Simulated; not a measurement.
# NH4 (doublet): correlated methods under varied settings at distance N1–H4 along a hydrogen transfer = 1.302 Å

Aim: run NH4 (doublet) at one geometry under a spread of methods and options, and see what each costs and gives.

The runs use an electronic-structure code, Gaussian basis; the settings change from run to run.

5 further runs of the same task are left out: 5 that didn't finish.

## (1) What is computed

The geometry derives from fragments relaxed apart (PBE0/def2-TZVP) and kept rigid, so it is no stationary point. A hydrogen atom is moved between rigid fragments.

5 atoms, charge 0, spin multiplicity 2.

Atoms are counted from 1 here; the program's logs count them from 0.

Bond lengths: N1–H2 1.012 Å, N1–H3 1.012 Å, N1–H4 1.302 Å. Angles: H2–N1–H3 107.1°, H2–N1–H4 107.1°, H3–N1–H4 107.1°.

## (2) BCCD(T) on ROHF/6-31G

Contents of in.yaml:

```yaml
crystal:
  periodic: [false, false, false]
  atoms:
    - {symbol: N, position_ang: [-0.166036, -0.031601, -0.049186]}
    - {symbol: H, position_ang: [-0.463316, 0.936233, -0.049186]}
    - {symbol: H, position_ang: [-0.463315, -0.433900, 0.831073]}
    - {symbol: H, position_ang: [1.135964, -0.031600, -0.049187]}
    - {symbol: H, position_ang: [2.097964, -0.031600, -0.049187]}
basis:
  gaussian: {orbitals: 6-31G}
magnetization: {spin_polarized: false, initial_magnetization: 1}
correlation: {method: bccd_t, electrons: all}
```

Launch:

```
dft run in.yaml --threads 1 --pin off --events-out ev --progress --plain --max-ram 2393MiB
```

What it wrote:

```text
Functional definition: HF
  name "HF"
  cite "Fock, Z. Phys. 61, 126 (1930) doi:10.1007/BF01340294"
  parent pbe
  exchange = exact_x
  correlation = 0
260 factors; integrals over basis functions are off by at most 6.5e-4 eV
mean field evaluation 1: about -1539.0601 eV, gradient 2.1e1 eV
mean field evaluation 2: about -1539.0585 eV, gradient 2.1e1 eV
mean field evaluation 4: about -1540.2590 eV, gradient 1.6e0 eV
mean field evaluation 8: about -1540.3033 eV, gradient 1.6e-1 eV
mean field evaluation 16: about -1539.0614 eV, gradient 2.1e1 eV
mean field evaluation 32: about -1540.3060 eV, gradient 1.4e-6 eV
mean field -1540.30597768 eV, -56.6052006228 hartree, gradient 1.4e-6 eV, S^2 0.750000; 2 other end points of the search recorded, 0 dependent functions left out
reference -1540.30597768 eV, -56.6052006228 hartree; 6, 5 occupied and 11, 12 virtual orbitals, 260 factors
second order -3.34658936 eV of doubles, -0.14063446 eV of singles
cycle   1  -3.84303760 eV  change   -3.5e-1 eV  update   6.8e-2
cycle   2  -4.07401133 eV  change   -2.3e-1 eV  update   3.4e-2
cycle   3  -4.11037638 eV  change   -3.6e-2 eV  update   1.9e-2
cycle   4  -4.10527434 eV  change    5.1e-3 eV  update   1.3e-2
cycle   5  -4.10325194 eV  change    2.0e-3 eV  update   7.4e-3
cycle   6  -4.09987440 eV  change    3.4e-3 eV  update   4.4e-3
cycle   7  -4.09988520 eV  change   -1.1e-5 eV  update   2.4e-3
cycle   8  -4.10069920 eV  change   -8.1e-4 eV  update   8.7e-4
cycle   9  -4.10087976 eV  change   -1.8e-4 eV  update   3.0e-4
cycle  10  -4.10093943 eV  change   -6.0e-5 eV  update   8.7e-5
cycle  11  -4.10100048 eV  change   -6.1e-5 eV  update   2.9e-5
cycle  12  -4.10099268 eV  change    7.8e-6 eV  update   8.6e-6
cycle  13  -4.10099360 eV  change   -9.2e-7 eV  update   3.3e-6
perturbative correction -0.06282667 eV, -0.0023088375 hartree
Total energy: -1544.46979795 eV, -56.7582181953 hartree
```

Wall time 0.69 s (1 thread of AMD EPYC 7R43, shared host).

From the report: correlation -4.1638 eV; largest double amplitude 0.07.

## (3) MP2 on ROHF/cc-pVDZ

Edit in.yaml of step 2 so:

```diff
@@ -9,4 +9,5 @@
 basis:
-  gaussian: {orbitals: 6-31G}
+  gaussian: {orbitals: cc-pVDZ}
 magnetization: {spin_polarized: false, initial_magnetization: 1}
-correlation: {method: bccd_t, electrons: all}
+correlation: {method: mp2, electrons: valence}
+scf: {lower_state_search: full}
```

Same command.

What it wrote, shortened:

```text
Functional definition: HF
  name "HF"
  cite "Fock, Z. Phys. 61, 126 (1930) doi:10.1007/BF01340294"
  parent pbe
[...]
308 factors; integrals over basis functions are off by at most 1.5e-3 eV
[...]
mean field -1541.27549130 eV, -56.6408295911 hartree, gradient 1.7e-6 eV, S^2 0.750000; 5 other end points of the search recorded, 0 dependent functions left out
1 core orbitals not correlated: weight in the atoms' cores, before any rotation towards them, 1.000 or more for the frozen orbitals, at most 0.000 for the correlated occupied ones
reference -1541.27549130 eV, -56.6408295911 hartree; 5, 4 occupied and 28, 29 virtual orbitals, 308 factors
second order -5.34405737 eV of doubles, -0.16268050 eV of singles
Total energy: -1546.78222916 eV, -56.8431984751 hartree
```

Run time: 0.36 s. Hardware: 1 thread of AMD EPYC 7R43, shared host.

## (4) NEVPT2(7,5)/6-31G

Edit in.yaml of step 3 so:

```diff
@@ -9,5 +9,5 @@
 basis:
-  gaussian: {orbitals: cc-pVDZ}
+  gaussian: {orbitals: 6-31G}
 magnetization: {spin_polarized: false, initial_magnetization: 1}
-correlation: {method: mp2, electrons: valence}
-scf: {lower_state_search: full}
+correlation: {method: sc_nevpt2, electrons: valence, active_space: {window: {electrons: 7, orbitals: 5}, states: [{multiplicity: 2, weights: [1, 0.5, 1, 0.5]}, {multiplicity: 4, weights: [1]}]}}
+scf: {lower_state_search: off}
```

The command is unchanged.

What it wrote, shortened:

```text
Functional definition: HF
  name "HF"
  cite "Fock, Z. Phys. 61, 126 (1930) doi:10.1007/BF01340294"
  parent pbe
[...]
394 factors; integrals over basis functions are off by at most 3.3e-8 eV
[...]
mean field -1540.30598256 eV, -56.6052008022 hartree, gradient 1.4e-6 eV, S^2 0.750000; 0 other end points of the search recorded, 0 dependent functions left out
reference -1540.30598256 eV, -56.6052008022 hartree; 6, 5 occupied and 11, 12 virtual orbitals, 394 factors
state -1540.88846444 eV, -56.6266066165 hartree
state -1538.83811315 eV, -56.5512575964 hartree
state -1534.05046594 eV, -56.3753148067 hartree
state -1532.67779397 eV, -56.3248700421 hartree
state -1540.88846444 eV, -56.6266066165 hartree; corrected -1543.79704011 eV, -56.7334948009 hartree
state -1538.83811315 eV, -56.5512575964 hartree; corrected -1541.63942187 eV, -56.6542037930 hartree
state -1534.05046594 eV, -56.3753148067 hartree; corrected -1536.96680385 eV, -56.4824882478 hartree
state -1532.67779397 eV, -56.3248700421 hartree; corrected -1535.43906759 eV, -56.4263449761 hartree
state -1531.20368726 eV, -56.2706976198 hartree
state -1531.20368726 eV, -56.2706976198 hartree; corrected -1534.05344897 eV, -56.3754244310 hartree
Total energy: -1538.33913442 eV, -56.5329204661 hartree
Checks for a lower state left out: stability, starts, cluster_reference, orbital_swaps, neighbouring_geometries, increment
```

Run time: 0.33 s. Hardware: 1 thread of AMD EPYC 7R43, shared host.

From the report: 28 determinants; active occupations (of the averaged states) 1.87, 1.79, 1.61, 1.38, 0.35.

## (5) MRCISD+Q(3,4)/6-31G

Edit in.yaml of step 4 so:

```diff
@@ -11,3 +11,3 @@
 magnetization: {spin_polarized: false, initial_magnetization: 1}
-correlation: {method: sc_nevpt2, electrons: valence, active_space: {window: {electrons: 7, orbitals: 5}, states: [{multiplicity: 2, weights: [1, 0.5, 1, 0.5]}, {multiplicity: 4, weights: [1]}]}}
+correlation: {method: fic_mrcisd_q, electrons: outside_noble_gas, active_space: {window: {electrons: 3, orbitals: 4}}}
 scf: {lower_state_search: off}
```

The command is unchanged.

What it wrote, shortened:

```text
Functional definition: HF
  name "HF"
  cite "Fock, Z. Phys. 61, 126 (1930) doi:10.1007/BF01340294"
  parent pbe
[...]
260 factors; integrals over basis functions are off by at most 6.5e-4 eV
[...]
mean field -1540.30597768 eV, -56.6052006228 hartree, gradient 1.4e-6 eV, S^2 0.750000; 0 other end points of the search recorded, 0 dependent functions left out
reference -1540.30597768 eV, -56.6052006228 hartree; 6, 5 occupied and 11, 12 virtual orbitals, 260 factors
state -1541.31517208 eV, -56.6422878331 hartree
contracted CI cycle   1: correlation 0.00000000 eV, 0.0000000000 hartree, residual 1.50e1 eV
contracted CI cycle   2: correlation -2.82568331 eV, -0.1038419463 hartree, residual 2.81e0 eV
contracted CI cycle   3: correlation -2.95618922 eV, -0.1086379499 hartree, residual 7.51e-1 eV
contracted CI cycle   4: correlation -2.96665773 eV, -0.1090226608 hartree, residual 2.07e-1 eV
contracted CI cycle   5: correlation -2.96776793 eV, -0.1090634598 hartree, residual 1.02e-1 eV
contracted CI cycle   6: correlation -2.96806377 eV, -0.1090743317 hartree, residual 5.99e-2 eV
contracted CI cycle   7: correlation -2.96814886 eV, -0.1090774587 hartree, residual 2.54e-2 eV
contracted CI cycle   8: correlation -2.96816323 eV, -0.1090779868 hartree, residual 9.69e-3 eV
contracted CI cycle   9: correlation -2.96816511 eV, -0.1090780561 hartree, residual 3.29e-3 eV
contracted CI cycle  10: correlation -2.96816531 eV, -0.1090780631 hartree, residual 1.04e-3 eV
state -1541.31517208 eV, -56.6422878331 hartree; corrected -1544.42082774 eV, -56.7564185736 hartree
Total energy: -1544.42082774 eV, -56.7564185736 hartree
Checks for a lower state left out: stability, starts, cluster_reference, orbital_swaps, neighbouring_geometries, increment
```

Wall time 0.48 s (1 thread of AMD EPYC 7R43, shared host).

From the report: 24 determinants; active occupations 1.96, 1.00, 0.04, 0.00.

## (6) BCCD(T) on ROHF/cc-pVDZ

Edit in.yaml of step 5 so:

```diff
@@ -9,5 +9,4 @@
 basis:
-  gaussian: {orbitals: 6-31G}
+  gaussian: {orbitals: cc-pVDZ}
 magnetization: {spin_polarized: false, initial_magnetization: 1}
-correlation: {method: fic_mrcisd_q, electrons: outside_noble_gas, active_space: {window: {electrons: 3, orbitals: 4}}}
-scf: {lower_state_search: off}
+correlation: {method: bccd_t, electrons: valence}
```

Launched as before.

What it wrote, shortened:

```text
Functional definition: HF
  name "HF"
  cite "Fock, Z. Phys. 61, 126 (1930) doi:10.1007/BF01340294"
  parent pbe
[...]
308 factors; integrals over basis functions are off by at most 1.5e-3 eV
[...]
mean field -1541.27549130 eV, -56.6408295911 hartree, gradient 1.7e-6 eV, S^2 0.750000; 2 other end points of the search recorded, 0 dependent functions left out
1 core orbitals not correlated: weight in the atoms' cores, before any rotation towards them, 1.000 or more for the frozen orbitals, at most 0.000 for the correlated occupied ones
reference -1541.27549130 eV, -56.6408295911 hartree; 5, 4 occupied and 28, 29 virtual orbitals, 308 factors
second order -5.34405737 eV of doubles, -0.16268050 eV of singles
cycle   1  -5.96162152 eV  change   -4.5e-1 eV  update   6.6e-2
[...]
cycle  13  -6.19758141 eV  change   -1.1e-7 eV  update   4.2e-6
perturbative correction -0.13862891 eV, -0.0050945186 hartree
Total energy: -1547.61170162 eV, -56.8736810255 hartree
```

Run time: 1.3 s. Hardware: 1 thread of AMD EPYC 7R43, shared host.

From the report: correlation -6.3362 eV; largest double amplitude 0.05.

## (7) BCCD on UHF/6-31++G**

Edit in.yaml of step 6 so:

```diff
@@ -9,4 +9,6 @@
 basis:
-  gaussian: {orbitals: cc-pVDZ}
-magnetization: {spin_polarized: false, initial_magnetization: 1}
-correlation: {method: bccd_t, electrons: valence}
+  gaussian: {orbitals: "6-31++G**"}
+magnetization: {spin_polarized: true, initial_magnetization: 1}
+hamiltonian: {pseudopotentials: {relativity: scalar}}
+correlation: {method: bccd, electrons: outside_noble_gas}
+output: {forces: true}
```

Launched as before.

What it wrote, shortened:

```text
Functional definition: HF
  name "HF"
  cite "Fock, Z. Phys. 61, 126 (1930) doi:10.1007/BF01340294"
  parent pbe
[...]
407 factors; integrals over basis functions are off by at most 1.3e-3 eV
[...]
mean field -1542.46199535 eV, -56.6844328109 hartree, gradient 3.0e-6 eV, S^2 0.802990; 1 other end points of the search recorded, 0 dependent functions left out
1 core orbitals not correlated: weight in the atoms' cores, before any rotation towards them, 1.000 or more for the frozen orbitals, at most 0.000 for the correlated occupied ones
reference -1542.46199535 eV, -56.6844328109 hartree; 5, 4 occupied and 37, 38 virtual orbitals, 407 factors
second order -5.22624107 eV of doubles, -0.00000000 eV of singles
cycle   1  -5.62313242 eV  change   -4.0e-1 eV  update   6.1e-2
[...]
cycle  16  -5.87038078 eV  change    5.0e-7 eV  update   4.8e-7
[...]
Total energy: -1548.33237613 eV, -56.9001653255 hartree
Relativity: scalar
Atom 0 at    -0.166036    -0.031601    -0.049186 Å, force     0.520139    -0.507917    -0.790578 eV/Å
Atom 1 at    -0.463316     0.936233    -0.049186 Å, force     0.192725     0.469526     0.149959 eV/Å
Atom 2 at    -0.463315    -0.433900     0.831073 Å, force     0.192725    -0.058778     0.489375 eV/Å
Atom 3 at     1.135964    -0.031600    -0.049187 Å, force    -0.281926    -0.011549    -0.017977 eV/Å
Atom 4 at     2.097964    -0.031600    -0.049187 Å, force    -0.623663     0.108718     0.169221 eV/Å
Dipole moment:    -0.092334     0.185635     0.288943 e Å
```

Run time: 3.8 s. Hardware: 1 thread of AMD EPYC 7R43, shared host.

From the report: ⟨S²⟩ of the determinant 0.803 (pure doublet: 0.75); correlation -5.8704 eV; largest double amplitude 0.05.

## (8) CCSD(T)/6-31G

Edit in.yaml of step 7 so:

```diff
@@ -9,6 +9,5 @@
 basis:
-  gaussian: {orbitals: "6-31++G**"}
+  gaussian: {orbitals: 6-31G}
 magnetization: {spin_polarized: true, initial_magnetization: 1}
-hamiltonian: {pseudopotentials: {relativity: scalar}}
-correlation: {method: bccd, electrons: outside_noble_gas}
-output: {forces: true}
+hamiltonian: {xc: {name: PBE}}
+correlation: {method: ccsd_t, electrons: all, diis_vectors: 2}
```

Launched as before.

What it wrote, shortened:

```text
Functional definition: PBE
  name "PBE"
  cite "Perdew, Burke & Ernzerhof, Phys. Rev. Lett. 77, 3865 (1996) doi:10.1103/PhysRevLett.77.3865"
  parent pbe
[...]
260 factors; integrals over basis functions are off by at most 6.5e-4 eV
[...]
mean field -1549.34308920 eV, -56.9373083457 hartree, gradient 7.2e-6 eV, S^2 0.755152; 2 other end points of the search recorded, 0 dependent functions left out
reference -1540.26134491 eV, -56.6035603990 hartree; 6, 5 occupied and 11, 12 virtual orbitals, 260 factors
second order -3.54663103 eV of doubles, -0.23491197 eV of singles
cycle   1  -3.91341159 eV  change   -1.3e-1 eV  update   5.1e-2
[...]
cycle  14  -4.13901563 eV  change   -3.7e-6 eV  update   1.2e-5
perturbative correction -0.06892028 eV, -0.0025327734 hartree
Total energy: -1544.46928082 eV, -56.7581991913 hartree
```

Wall time 1.2 s (1 thread of AMD EPYC 7R43, shared host).

From the report: ⟨S²⟩ of the determinant 0.755 (pure doublet: 0.75); correlation -4.2079 eV; T1 0.025; largest double amplitude 0.07. The orbitals are Kohn-Sham ones, so correlation energy and T1 don't compare with those on Hartree-Fock orbitals.

## (9) CCSD on UHF/def2-TZVP

Edit in.yaml of step 8 so:

```diff
@@ -9,5 +9,5 @@
 basis:
-  gaussian: {orbitals: 6-31G}
+  gaussian: {orbitals: def2-TZVP}
 magnetization: {spin_polarized: true, initial_magnetization: 1}
-hamiltonian: {xc: {name: PBE}}
-correlation: {method: ccsd_t, electrons: all, diis_vectors: 2}
+correlation: {method: ccsd, electrons: valence}
+output: {forces: true}
```

Same command.

What it wrote, shortened:

```text
Functional definition: HF
  name "HF"
  cite "Fock, Z. Phys. 61, 126 (1930) doi:10.1007/BF01340294"
  parent pbe
[...]
399 factors; integrals over basis functions are off by at most 1.0e-3 eV
[...]
mean field -1542.23447222 eV, -56.6760714900 hartree, gradient 1.7e-6 eV, S^2 0.804433; 1 other end points of the search recorded, 0 dependent functions left out
determinant -1542.23447222 eV, -56.6760714900 hartree, with singles and doubles -1549.07300869 eV, -56.9273830700 hartree
determinant -1539.94273829 eV, -56.5918518214 hartree, with singles and doubles -1546.67555997 eV, -56.8392784545 hartree
1 core orbitals not correlated: weight in the atoms' cores, before any rotation towards them, 1.000 or more for the frozen orbitals, at most 0.000 for the correlated occupied ones
reference -1542.23447222 eV, -56.6760714900 hartree; 5, 4 occupied and 49, 50 virtual orbitals, 399 factors
second order -6.14449317 eV of doubles, -0.00000000 eV of singles
cycle   1  -6.77806695 eV  change   -4.8e-1 eV  update   1.7e-2
[...]
cycle  13  -6.79753163 eV  change    6.8e-7 eV  update   7.5e-7
[...]
Total energy: -1549.03200385 eV, -56.9258761698 hartree
Atom 0 at    -0.166036    -0.031601    -0.049186 Å, force     0.451488    -0.532892    -0.829452 eV/Å
Atom 1 at    -0.463316     0.936233    -0.049186 Å, force     0.224521     0.435911     0.184735 eV/Å
Atom 2 at    -0.463315    -0.433900     0.831073 Å, force     0.224521    -0.013176     0.473257 eV/Å
Atom 3 at     1.135964    -0.031600    -0.049187 Å, force    -0.358742    -0.003378    -0.005258 eV/Å
Atom 4 at     2.097964    -0.031600    -0.049187 Å, force    -0.541788     0.113535     0.176718 eV/Å
Dipole moment:    -0.083023     0.175323     0.272892 e Å
```

It took 5.5 s on 1 thread of AMD EPYC 7R43, shared host.

From the report: ⟨S²⟩ of the determinant 0.804 (pure doublet: 0.75); correlation -6.7975 eV; T1 0.023; largest double amplitude 0.04.

## (10) All runs side by side

Where basis and cores are those of an earlier FCI/6-31G run (-1544.4593 eV), and the state is the same kind, the miss against it is given.

```csv
level,correlated,functions,energy (eV),from FCI (meV),time
BCCD(T) on ROHF/6-31G,all,17,-1544.4698,,0.69 s
MP2 on ROHF/cc-pVDZ,valence,34,-1546.7822,,0.36 s
"NEVPT2(7,5)/6-31G (mean of several states)",valence,17,-1538.3391,,0.33 s
"MRCISD+Q(3,4)/6-31G",outside noble gas,17,-1544.4208,38.4,0.48 s
BCCD(T) on ROHF/cc-pVDZ,valence,34,-1547.6117,,1.3 s
BCCD on UHF/6-31++G** (relativity set),outside noble gas,43,-1548.3324,,3.8 s
CCSD(T)/6-31G (on PBE orbitals),all,17,-1544.4693,,1.2 s
CCSD on UHF/def2-TZVP,valence,55,-1549.0320,,5.5 s
```

## (11) Summary of results

```
quantity                                               value
    runs                                                   8
quickest  NEVPT2(7,5)/6-31G (mean of several states), 0.33 s
 slowest                        CCSD on UHF/def2-TZVP, 5.5 s
```

**Reading.** Total energies in different bases, with other cores or another treatment of relativity can't be set against each other. CCSD on UHF/def2-TZVP took 17 times as long as NEVPT2(7,5)/6-31G (mean of several states); the jobs differ in more than the method.
